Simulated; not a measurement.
# AlSiH (singlet): correlated methods under varied settings at distance Si1–Al2 = 3.191 Å, part 2 of 2

Gaussian basis; the settings change from run to run.

## 8. CISD/pcseg-2

The input, in.yaml:

```yaml
crystal:
  periodic: [false, false, false]
  atoms:
    - {symbol: Si, position_ang: [0.000000, -0.073965, 1.539575]}
    - {symbol: Al, position_ang: [0.000000, 0.022935, -1.649953]}
    - {symbol: H, position_ang: [0.000000, 1.447058, 1.268464]}
basis:
  gaussian: {orbitals: pcseg-2}
correlation: {active_space: {ras: {orbitals: [4, 0, 68], electrons: 8, max_holes: 2, max_particles: 2}, fixed_orbitals: true}}
scf: {lower_state_search: off}
```

Started as:

```
$ dft run in.yaml --threads 1 --pin off --events-out ev --progress --plain --max-ram 2393MiB
```

Log:

```text
Functional definition: HF
  name "HF"
  cite "Fock, Z. Phys. 61, 126 (1930) doi:10.1007/BF01340294"
  parent pbe
  exchange = exact_x
  correlation = 0
these checks for a lower state are left out or cut short: stability, starts, cluster_reference, orbital_swaps, neighbouring_geometries, increment
515 factors; integrals over basis functions are off by at most 9.1e-4 eV
mean field evaluation 1: about -14457.0308 eV, gradient 8.6e0 eV
mean field evaluation 2: about -14457.0331 eV, gradient 8.6e0 eV
mean field evaluation 4: about -14457.6660 eV, gradient 1.3e0 eV
mean field evaluation 8: about -14457.6873 eV, gradient 5.2e-4 eV
mean field -14457.68731318 eV, -531.3102089868 hartree, gradient 3.1e-6 eV, S^2 0.000000; 0 other end points of the search recorded, 0 dependent functions left out
reference -14457.68731318 eV, -531.3102089868 hartree; 14, 14 occupied and 68, 68 virtual orbitals, 515 factors
state -14461.93219397 eV, -531.4662054787 hartree
Total energy: -14461.93219397 eV, -531.4662054787 hartree
Checks for a lower state left out: stability, starts, cluster_reference, orbital_swaps, neighbouring_geometries, increment
```

Wall time 1.9 s (1 thread of Arm Neoverse V2, shared host).

From the report: 55,209 determinants.

## 9. BCCD(T) on RHF/6-31G

The input, in.yaml:

```yaml
crystal:
  periodic: [false, false, false]
  atoms:
    - {symbol: Si, position_ang: [0.000000, -0.073965, 1.539575]}
    - {symbol: Al, position_ang: [0.000000, 0.022935, -1.649953]}
    - {symbol: H, position_ang: [0.000000, 1.447058, 1.268464]}
basis:
  gaussian: {orbitals: 6-31G}
magnetization: {spin_polarized: false}
correlation: {method: bccd_t, electrons: valence}
```

Launched as before.

Log:

```text
Functional definition: HF
  name "HF"
  cite "Fock, Z. Phys. 61, 126 (1930) doi:10.1007/BF01340294"
  parent pbe
  exchange = exact_x
  correlation = 0
310 factors; integrals over basis functions are off by at most 2.1e-4 eV
mean field evaluation 1: about -14455.7848 eV, gradient 6.2e0 eV
mean field evaluation 2: about -14455.7853 eV, gradient 6.2e0 eV
mean field evaluation 4: about -14456.1948 eV, gradient 7.9e-1 eV
mean field evaluation 8: about -14456.2046 eV, gradient 7.1e-4 eV
mean field evaluation 16: about -14431.4654 eV, gradient 3.4e1 eV
mean field evaluation 32: about -14453.1740 eV, gradient 1.3e1 eV
mean field evaluation 64: about -14456.2009 eV, gradient 3.2e-1 eV
mean field evaluation 96: about -14454.8521 eV, gradient 5.7e-4 eV
mean field evaluation 128: about -14449.0261 eV, gradient 5.3e0 eV
mean field evaluation 160: about -14454.7851 eV, gradient 1.5e0 eV
mean field evaluation 192: about -14428.8695 eV, gradient 2.4e1 eV
mean field evaluation 224: about -14449.2442 eV, gradient 9.8e0 eV
mean field evaluation 256: about -14440.8773 eV, gradient 3.6e1 eV
mean field -14456.20457585 eV, -531.2557193951 hartree, gradient 3.7e-6 eV, S^2 0.000000; 10 other end points of the search recorded, 0 dependent functions left out; unrestricted orbitals would lower it
determinant -14456.20457585 eV, -531.2557193951 hartree, with singles and doubles -14458.91880102 eV, -531.3554653303 hartree
determinant -14454.85213832 eV, -531.2060182324 hartree, with singles and doubles -14458.21007529 eV, -531.3294201401 hartree
10 core orbitals not correlated: weight in the atoms' cores, before any rotation towards them, 1.000 or more for the frozen orbitals, at most 0.000 for the correlated occupied ones
reference -14456.20457585 eV, -531.2557193951 hartree; 4, 4 occupied and 14, 14 virtual orbitals, 310 factors
second order -1.81544115 eV of doubles, -0.00000000 eV of singles
cycle   1  -2.71377441 eV  change    4.5e-4 eV  update   6.5e-3
cycle   2  -2.71204545 eV  change    1.7e-3 eV  update   2.4e-3
cycle   3  -2.71127713 eV  change    7.7e-4 eV  update   2.0e-3
cycle   4  -2.71110079 eV  change    1.8e-4 eV  update   1.5e-3
cycle   5  -2.71179436 eV  change   -6.9e-4 eV  update   8.3e-4
cycle   6  -2.71212664 eV  change   -3.3e-4 eV  update   3.2e-4
cycle   7  -2.71219652 eV  change   -7.0e-5 eV  update   1.4e-4
cycle   8  -2.71220793 eV  change   -1.1e-5 eV  update   8.6e-5
cycle   9  -2.71220360 eV  change    4.3e-6 eV  update   5.5e-5
cycle  10  -2.71220031 eV  change    3.3e-6 eV  update   2.5e-5
cycle  11  -2.71220491 eV  change   -4.6e-6 eV  update   1.0e-5
perturbative correction -0.04704394 eV, -0.0017288329 hartree
Total energy: -14458.96382470 eV, -531.3571199202 hartree
```

It took 0.6 s on 1 thread of Arm Neoverse V2, shared host.

From the report: correlation -2.7592 eV; largest double amplitude 0.19.

## 10. BCCD(T)/6-31G

Changes to in.yaml since step 9:

```diff
@@ -8,3 +8,4 @@
   gaussian: {orbitals: 6-31G}
-magnetization: {spin_polarized: false}
-correlation: {method: bccd_t, electrons: valence}
+magnetization: {spin_polarized: true, initial_magnetization: 0}
+hamiltonian: {xc: {name: B3LYP}}
+correlation: {method: bccd_t, electrons: outside_noble_gas}
```

The command is unchanged.

Log:

```text
Functional definition: B3LYP
  name "B3LYP"
  cite "Stephens, Devlin, Chabalowski & Frisch, J. Phys. Chem. 98, 11623 (1994) doi:10.1021/j100096a001"
  cite "Becke, Phys. Rev. A 38, 3098 (1988) doi:10.1103/PhysRevA.38.3098"
  cite "Lee, Yang & Parr, Phys. Rev. B 37, 785 (1988) doi:10.1103/PhysRevB.37.785"
  cite "Vosko, Wilk & Nusair, Can. J. Phys. 58, 1200 (1980) doi:10.1139/p80-159"
  parameter a0 = 0.2
  parameter ax = 0.72
  parameter ac = 0.81
  exchange = (1 - a0 - ax)*slater_x + ax*b88_x + a0*exact_x
  correlation = (1 - ac)*vwn_rpa_c + ac*lyp_c
310 factors; integrals over basis functions are off by at most 2.1e-4 eV
mean field evaluation 1: about -14486.1286 eV, gradient 7.4e0 eV
mean field evaluation 2: about -14486.1466 eV, gradient 7.3e0 eV
mean field evaluation 4: about -14486.9674 eV, gradient 8.6e-1 eV
mean field evaluation 8: about -14486.9777 eV, gradient 7.8e-3 eV
mean field evaluation 16: about -14486.9777 eV, gradient 1.4e-5 eV
mean field evaluation 32: about -14485.4694 eV, gradient 9.5e0 eV
mean field evaluation 64: about -14487.1210 eV, gradient 2.3e-1 eV
mean field evaluation 96: about -14486.9772 eV, gradient 1.7e-1 eV
mean field evaluation 128: about -14486.5285 eV, gradient 1.7e0 eV
mean field evaluation 160: about -14487.1088 eV, gradient 5.1e-1 eV
mean field evaluation 192: about -14486.1527 eV, gradient 2.2e0 eV
mean field -14487.12460369 eV, -532.3920094597 hartree, gradient 2.6e-6 eV, S^2 0.759504; 18 other end points of the search recorded, 0 dependent functions left out
10 core orbitals not correlated: weight in the atoms' cores, before any rotation towards them, 1.000 or more for the frozen orbitals, at most 0.000 for the correlated occupied ones
reference -14456.18099044 eV, -531.2548526473 hartree; 4, 4 occupied and 14, 14 virtual orbitals, 310 factors
second order -1.82739245 eV of doubles, -0.15266732 eV of singles
cycle   1  -2.42567248 eV  change   -4.5e-1 eV  update   8.5e-2
cycle   2  -2.67177778 eV  change   -2.5e-1 eV  update   3.8e-2
cycle   3  -2.71546126 eV  change   -4.4e-2 eV  update   1.6e-2
cycle   4  -2.72032475 eV  change   -4.9e-3 eV  update   1.0e-2
cycle   5  -2.72734758 eV  change   -7.0e-3 eV  update   7.6e-3
cycle   6  -2.72879298 eV  change   -1.4e-3 eV  update   5.5e-3
cycle   7  -2.73166763 eV  change   -2.9e-3 eV  update   4.5e-3
cycle   8  -2.73418310 eV  change   -2.5e-3 eV  update   3.6e-3
cycle   9  -2.73408835 eV  change    9.5e-5 eV  update   3.1e-3
cycle  10  -2.73665675 eV  change   -2.6e-3 eV  update   2.8e-3
cycle  11  -2.73917779 eV  change   -2.5e-3 eV  update   2.1e-3
cycle  12  -2.74065267 eV  change   -1.5e-3 eV  update   1.4e-3
cycle  13  -2.74077727 eV  change   -1.2e-4 eV  update   7.1e-4
cycle  14  -2.74031225 eV  change    4.7e-4 eV  update   3.3e-4
cycle  15  -2.74084540 eV  change   -5.3e-4 eV  update   2.4e-4
cycle  16  -2.74084977 eV  change   -4.4e-6 eV  update   1.4e-4
cycle  17  -2.74092258 eV  change   -7.3e-5 eV  update   9.6e-5
cycle  18  -2.74088930 eV  change    3.3e-5 eV  update   5.7e-5
cycle  19  -2.74084769 eV  change    4.2e-5 eV  update   3.5e-5
cycle  20  -2.74085252 eV  change   -4.8e-6 eV  update   2.3e-5
cycle  21  -2.74084760 eV  change    4.9e-6 eV  update   1.7e-5
cycle  22  -2.74083537 eV  change    1.2e-5 eV  update   1.2e-5
cycle  23  -2.74082429 eV  change    1.1e-5 eV  update   7.7e-6
cycle  24  -2.74081749 eV  change    6.8e-6 eV  update   5.2e-6
cycle  25  -2.74081453 eV  change    3.0e-6 eV  update   3.4e-6
perturbative correction -0.08058528 eV, -0.0029614543 hartree
WARN: the results are in doubt because among natural orbitals full CI differs from the method by +0.094 eV
Total energy: -14459.00239025 eV, -531.3585371777 hartree
In doubt: among natural orbitals full CI differs from the method by +0.094 eV
```

Run time: 9 s. Hardware: 1 thread of Arm Neoverse V2, shared host.

From the report: ⟨S²⟩ of the determinant 0.760 (pure singlet: 0.00); correlation -2.8214 eV; largest double amplitude 0.15. The determinant is far from a pure spin state, so its energy mixes those of several spin states (harmless only where they are near-degenerate, as at dissociation). The program marks this result as in doubt; its last lines say why.

## 11. All runs side by side

Where basis and cores are those of an earlier FCI/6-31G run (-14458.9900 eV), and the state is the same kind, the miss against it is given. † marks a result that the program doubts.

```tsv
level	correlated	functions	energy (eV)	from FCI (meV)	time
CASCI(2,5)/6-31G		28	-14456.5502	2439.9	0.45 s
MRCISD+Q(4,7)/STO-3G †	all	19	-14287.1116		1.4 s
MRCISD+Q(2,2)/STO-3G (mean of several states)	outside noble gas	19	-14286.7475		0.45 s
BCCD on RHF/STO-3G	outside noble gas	19	-14286.8406		0.27 s
BCCD on RHF/def2-SVPD	outside noble gas	56	-14457.5663		0.48 s
BCCD(T) on RHF/STO-3G	outside noble gas	19	-14286.8509		0.27 s
CISD/pcseg-2	outside noble gas	82	-14461.9322		1.9 s
BCCD(T) on RHF/6-31G	valence	28	-14458.9638	26.2	0.6 s
BCCD(T)/6-31G (on B3LYP orbitals) †	outside noble gas	28	-14459.0024	-12.3	9 s
```

## 12. Outcome

This closing draws on all 2 parts.

| quantity | value |
| --- | --- |
| runs | 9 |
| quickest | BCCD on RHF/STO-3G, 0.27 s |
| slowest | BCCD(T)/6-31G (on B3LYP orbitals) †, 9 s |

In words: Total energies in different bases, with other cores or another treatment of relativity can't be set against each other. BCCD(T)/6-31G (on B3LYP orbitals) † took 33 times as long as BCCD on RHF/STO-3G; the jobs differ in more than the method. Among the correlated runs with a miss given, it spans -12 to +26 meV. Hartree-Fock, CASSCF and CASCI lack dynamic correlation by design. Cores frozen from Kohn-Sham orbitals shift the total energy.
